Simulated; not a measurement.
# BHO (singlet): from Hartree-Fock to the top rungs at distance B1–H3 = 4.049 Å, 6-31G, part 2 of 2

Gaussian basis; 6-31G, core rule «outside noble gas», up to 2 orbitals frozen.

### 12 CASSCF and NEVPT2, 2 electrons in 2 orbitals

The input, in.yaml:

```yaml
crystal:
  periodic: [false, false, false]
  atoms:
    - {symbol: B, position_ang: [0.000000, 0.000000, -0.950346]}
    - {symbol: O, position_ang: [0.000000, 0.000000, -2.148307]}
    - {symbol: H, position_ang: [0.000000, 0.000000, 3.098654]}
basis:
  gaussian: {orbitals: 6-31G}
correlation: {method: sc_nevpt2, electrons: outside_noble_gas, active_space: {window: {electrons: 2, orbitals: 2}}}
```

Launch:

```console
> dft run in.yaml --threads 1 --pin off --events-out ev --progress --plain --max-ram 2393MiB
```

Standard output:

```text
Functional definition: HF
  name "HF"
  cite "Fock, Z. Phys. 61, 126 (1930) doi:10.1007/BF01340294"
  parent pbe
  exchange = exact_x
  correlation = 0
233 factors; integrals over basis functions are off by at most 3.0e-4 eV
mean field evaluation 1: about -2707.0905 eV, gradient 4.3e1 eV
mean field evaluation 2: about -2707.0962 eV, gradient 4.3e1 eV
mean field evaluation 4: about -2710.9454 eV, gradient 2.0e1 eV
mean field evaluation 8: about -2715.0667 eV, gradient 1.0e0 eV
mean field evaluation 16: about -2715.0702 eV, gradient 1.8e-6 eV
mean field -2715.07021256 eV, -99.7769899709 hartree, gradient 1.8e-6 eV, S^2 0.000000; 2 other end points of the search recorded, 0 dependent functions left out; unrestricted orbitals would lower it
reference -2715.07021256 eV, -99.7769899709 hartree; 7, 7 occupied and 13, 13 virtual orbitals, 233 factors
state -2720.25454148 eV, -99.9675105445 hartree
state -2720.25454148 eV, -99.9675105445 hartree; corrected -2725.12143377 eV, -100.1463655373 hartree
Total energy: -2725.12143377 eV, -100.1463655373 hartree
```

It took 0.12 s on 1 thread of Arm Neoverse V1, shared host.

From the report: 4 determinants; active occupations 1.06, 0.94.

### 13 CASSCF and MRCISD+Q, 10 electrons in 9 orbitals

in.yaml: that of step 12 with these lines changed.

```diff
@@ -8,2 +8,2 @@
   gaussian: {orbitals: 6-31G}
-correlation: {method: sc_nevpt2, electrons: outside_noble_gas, active_space: {window: {electrons: 2, orbitals: 2}}}
+correlation: {method: fic_mrcisd_q, electrons: outside_noble_gas, active_space: {window: {electrons: 10, orbitals: 9}, shells: [{species: B, l: s, shell: 2}, {species: B, l: p, shell: 2}, {species: H, l: s, shell: 1}, {species: O, l: s, shell: 2}, {species: O, l: p, shell: 2}]}}
```

Launched as before.

Standard output, cut to the lines that bear on the results:

```text
Functional definition: HF
  name "HF"
  cite "Fock, Z. Phys. 61, 126 (1930) doi:10.1007/BF01340294"
  parent pbe
[...]
383 factors; integrals over basis functions are off by at most 1.3e-7 eV
[...]
mean field -2715.07030227 eV, -99.7769932676 hartree, gradient 1.8e-6 eV, S^2 0.000000; 2 other end points of the search recorded, 0 dependent functions left out; unrestricted orbitals would lower it
reference -2715.07030227 eV, -99.7769932676 hartree; 7, 7 occupied and 13, 13 virtual orbitals, 383 factors
state -2723.73737578 eV, -100.0955023443 hartree
contracted CI cycle   1: correlation 0.00000000 eV, 0.0000000000 hartree, residual 1.14e1 eV
contracted CI cycle   2: correlation -1.46695663 eV, -0.0539096619 hartree, residual 2.43e0 eV
contracted CI cycle   3: correlation -1.53590741 eV, -0.0564435562 hartree, residual 5.70e-1 eV
contracted CI cycle   4: correlation -1.53970266 eV, -0.0565830290 hartree, residual 1.31e-1 eV
contracted CI cycle   5: correlation -1.53990185 eV, -0.0565903491 hartree, residual 3.23e-2 eV
contracted CI cycle   6: correlation -1.53991330 eV, -0.0565907701 hartree, residual 9.09e-3 eV
contracted CI cycle   7: correlation -1.53991421 eV, -0.0565908034 hartree, residual 1.86e-3 eV
contracted CI cycle   8: correlation -1.53991425 eV, -0.0565908050 hartree, residual 4.45e-4 eV
state -2723.73737578 eV, -100.0955023443 hartree; corrected -2725.31122125 eV, -100.1533400986 hartree
Total energy: -2725.31122125 eV, -100.1533400986 hartree
Checks for a lower state left out: starts, orbital_swaps
```

Run time: 4.2 s. Hardware: 1 thread of Arm Neoverse V1, shared host; peak memory 0.31 GiB.

From the report: 4,076 determinants; active occupations 2.00, 1.98, 1.95, 1.95, 1.07, 0.94, 0.05, 0.05, 0.02.

### 14 CASSCF and NEVPT2, 10 electrons in 9 orbitals

The input, in.yaml:

```yaml
crystal:
  periodic: [false, false, false]
  atoms:
    - {symbol: B, position_ang: [0.000000, 0.000000, -0.950346]}
    - {symbol: O, position_ang: [0.000000, 0.000000, -2.148307]}
    - {symbol: H, position_ang: [0.000000, 0.000000, 3.098654]}
basis:
  gaussian: {orbitals: 6-31G}
correlation: {method: sc_nevpt2, electrons: outside_noble_gas, active_space: {window: {electrons: 10, orbitals: 9}, shells: [{species: B, l: s, shell: 2}, {species: B, l: p, shell: 2}, {species: H, l: s, shell: 1}, {species: O, l: s, shell: 2}, {species: O, l: p, shell: 2}]}}
```

The command is unchanged.

Standard output:

```text
Functional definition: HF
  name "HF"
  cite "Fock, Z. Phys. 61, 126 (1930) doi:10.1007/BF01340294"
  parent pbe
  exchange = exact_x
  correlation = 0
383 factors; integrals over basis functions are off by at most 1.3e-7 eV
mean field evaluation 1: about -2707.0905 eV, gradient 4.3e1 eV
mean field evaluation 2: about -2707.0963 eV, gradient 4.3e1 eV
mean field evaluation 4: about -2710.9456 eV, gradient 2.0e1 eV
mean field evaluation 8: about -2715.0668 eV, gradient 1.0e0 eV
mean field evaluation 16: about -2715.0703 eV, gradient 1.8e-6 eV
mean field -2715.07030227 eV, -99.7769932676 hartree, gradient 1.8e-6 eV, S^2 0.000000; 2 other end points of the search recorded, 0 dependent functions left out; unrestricted orbitals would lower it
reference -2715.07030227 eV, -99.7769932676 hartree; 7, 7 occupied and 13, 13 virtual orbitals, 383 factors
state -2723.73737578 eV, -100.0955023443 hartree
state -2723.73737578 eV, -100.0955023443 hartree; corrected -2724.94213941 eV, -100.1397765912 hartree
Total energy: -2724.94213941 eV, -100.1397765912 hartree
Checks for a lower state left out: starts, orbital_swaps
```

Wall time 2.9 s (1 thread of Arm Neoverse V1, shared host).

From the report: 4,076 determinants; active occupations 2.00, 1.98, 1.95, 1.95, 1.07, 0.94, 0.05, 0.05, 0.02.

### 15 Full CI

The input, in.yaml:

```yaml
crystal:
  periodic: [false, false, false]
  atoms:
    - {symbol: B, position_ang: [0.000000, 0.000000, -0.950346]}
    - {symbol: O, position_ang: [0.000000, 0.000000, -2.148307]}
    - {symbol: H, position_ang: [0.000000, 0.000000, 3.098654]}
basis:
  gaussian: {orbitals: 6-31G}
correlation: {method: fci, electrons: outside_noble_gas}
```

The command is unchanged.

Standard output, cut to the lines that bear on the results:

```text
Functional definition: HF
  name "HF"
  cite "Fock, Z. Phys. 61, 126 (1930) doi:10.1007/BF01340294"
  parent pbe
[...]
383 factors; integrals over basis functions are off by at most 1.3e-7 eV
[...]
mean field -2715.07030227 eV, -99.7769932676 hartree, gradient 1.8e-6 eV, S^2 0.000000; 2 other end points of the search recorded, 0 dependent functions left out; unrestricted orbitals would lower it
[...]
determinant -2715.07030227 eV, -99.7769932676 hartree, with singles and doubles -2723.83869783 eV, -100.0992258610 hartree
determinant -2714.27489213 eV, -99.7477624841 hartree, with singles and doubles -2723.50949484 eV, -100.0871278744 hartree
determinant -2715.07030227 eV, -99.7769932676 hartree, with singles and doubles -2724.92088912 eV, -100.1389956574 hartree
determinant -2714.27489213 eV, -99.7477624841 hartree, with singles and doubles -2724.90937474 eV, -100.1385725119 hartree
unrestricted determinant -2720.39292141 eV, -99.9725959134 hartree, S^2 1.0865
2 core orbitals not correlated: weight in the atoms' cores, before any rotation towards them, 1.000 or more for the frozen orbitals, at most 0.000 for the correlated occupied ones
reference -2715.07030227 eV, -99.7769932676 hartree; 5, 5 occupied and 13, 13 virtual orbitals, 383 factors
state -2725.34207717 eV, -100.1544740328 hartree
Total energy: -2725.34207717 eV, -100.1544740328 hartree
```

Wall time 1.7 min (1 thread of Arm Neoverse V1, shared host); peak memory 1.2 GiB.

From the report: 18,367,552 determinants, symmetry A1.

### 16 How many determinants matter

Natural occupations of the FCI state about the gap (report; correlated orbitals 1 to 10): 1.987, 1.968, 1.932, 1.932, 1.064, 0.935, 0.064, 0.064, 0.021, 0.012. The count of effectively unpaired electrons, Σ n²(2 − n)², is 2.06; a single determinant of this spin has 0.

### 17 All levels against the top one

The yardstick is full CI for this spin, exact in this basis with these frozen cores. Rows without a time come out of other runs: HF, MP2 and CCSD of CCSD(T), CCSDT of CCSDT(Q), CASSCF and MRCISD of the multireference runs.

Differences are taken before rounding.

| method | energy from the lowest RHF (meV) | from FCI (meV) | time |
| --- | --- | --- | --- |
| RHF | 0.0 | +10271.9 |  |
| UHF | -5322.6 | +4949.3 |  |
| RMP2 | -8539.9 | +1732.0 |  |
| UMP2 | -10002.8 | +269.1 |  |
| CISD | -7933.5 | +2338.4 | 0.48 s |
| RCCSD | -9850.5 | +421.3 |  |
| UCCSD | -10050.7 | +221.1 |  |
| RCCSD(T) | -10504.0 | -232.1 | 0.54 s |
| UCCSD(T) | -10222.5 | +49.4 | 0.75 s |
| BCCD(T) | -10469.8 | -197.9 | 0.66 s |
| RCCSDT | -10281.8 | -10.0 |  |
| UCCSDT | -10254.2 | +17.7 |  |
| CISDTQ | -10052.0 | +219.8 | 2.4 s |
| RCCSDT(Q) | -10291.6 | -19.7 | 1.9 s |
| UCCSDT(Q) | -10275.4 | -3.5 | 4.1 s |
| RCCSDTQ | -10277.2 | -5.3 | 16 s |
| CASSCF pair | -5184.3 | +5087.5 |  |
| NEVPT2 pair | -10051.2 | +220.6 | 0.12 s |
| MRCISD pair | -9767.3 | +504.6 |  |
| MRCISD+Q pair | -10147.8 | +124.1 | 0.24 s |
| CASSCF valence | -8667.2 | +1604.7 |  |
| NEVPT2 valence | -9871.9 | +399.9 | 2.9 s |
| MRCISD valence | -10207.1 | +64.8 |  |
| MRCISD+Q valence | -10241.0 | +30.9 | 4.2 s |
| FCI | -10271.9 | 0 | 1.7 min |

Among the levels timed on like hardware and quicker than the yardstick, those that no quicker one beats, quickest first: NEVPT2 pair (0.12 s, +220.6 meV); MRCISD+Q pair (0.24 s, +124.1 meV); UCCSD(T) (0.75 s, +49.4 meV); RCCSDT(Q) (1.9 s, -19.7 meV); UCCSDT(Q) (4.1 s, -3.5 meV).

The program flags RCCSD(T), BCCD(T), RCCSDT(Q), RCCSDTQ as in doubt (see the logs), so those rows may rest on another solution; read them beside their warnings.

### 18 Summary of results

This closing draws on all 2 parts.

| quantity | value |
| --- | --- |
| FCI below the RHF energy | -10.2719 eV |
| RMP2 from FCI | +1732.0 meV |
| UMP2 from FCI | +269.1 meV |
| RCCSD from FCI | +421.3 meV |
| RCCSD(T) from FCI | -232.1 meV |
| UCCSD(T) from FCI | +49.4 meV |
| RCCSDT(Q) from FCI | -19.7 meV |
| UCCSDT(Q) from FCI | -3.5 meV |
| NEVPT2 pair from FCI | +220.6 meV |
| MRCISD+Q pair from FCI | +124.1 meV |
| NEVPT2 valence from FCI | +399.9 meV |
| levels within 1 kcal/mol (43 meV) | RCCSDT, UCCSDT, RCCSDT(Q), UCCSDT(Q), RCCSDTQ, MRCISD+Q valence |
| T1 diagnostic | 0.049 |
| effectively unpaired electrons | 2.06 |

In words: RCCSD(T) misses by -232.1 meV, 2.3 % of the correlation energy. CCSD(T) misses by -232.1 meV on the restricted determinant and by +49.4 meV on the unrestricted one; the two need not hold the same state or core. RCCSD(T), BCCD(T), RCCSDT, RCCSDT(Q), UCCSDT(Q), RCCSDTQ fall below full CI: unrestricted runs freeze a spin-polarised core, another one than full CI's, and coupled cluster isn't variational. With 2.1 effectively unpaired electrons against 0 the state is strongly multireference. Of the multireference levels listed MRCISD+Q valence comes nearest in total energy (+30.9 meV), which doesn't show that its space is the better one. These misses are within one basis, not against nature.

For cost: UCCSDT(Q) gets within 3.5 meV in 4.1 s, where FCI took 1.7 min; the quickest level in the cost chart, NEVPT2 pair, takes 0.12 s and misses by 220.6 meV.
